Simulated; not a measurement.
In DFT-PBE with PAW potentials, C in the diamond structure (Fd-3m) relaxes to a = 3.572 Å. C has 4 nearest neighbours from 1.55 Å (tetrahedral).

It is gapped at this level: 4.13 eV (indirect). The valence maximum lies at Γ and the conduction minimum on the Γ–X line, 72 % of the way from Γ (6 equivalent valleys). Electrons at the band edge weigh 0.29, 0.29, 1.6 mₑ (principal values).

The bulk modulus is 432 GPa.

Measured, for comparison: gap (eV) 5.48 [0 K or low temperature; as given in arXiv:1206.3780] against 4.13; a (Å) 3.553 [static lattice; 0 K; as given in Daniel Mejia-Rodriguez, S. B. Trickey, Physical review. B. (2018), arXiv:1807.09216] against 3.572; B₀ (GPa) 455 [static lattice; 0 K; as given in Daniel Mejia-Rodriguez, S. B. Trickey, Physical review. B. (2018), arXiv:1807.09216] against 432. The calculation is for a static lattice.

The cell was relaxed with PBE under the symmetry of its start.

Potentials: the earlier of the program's two PAW sets.
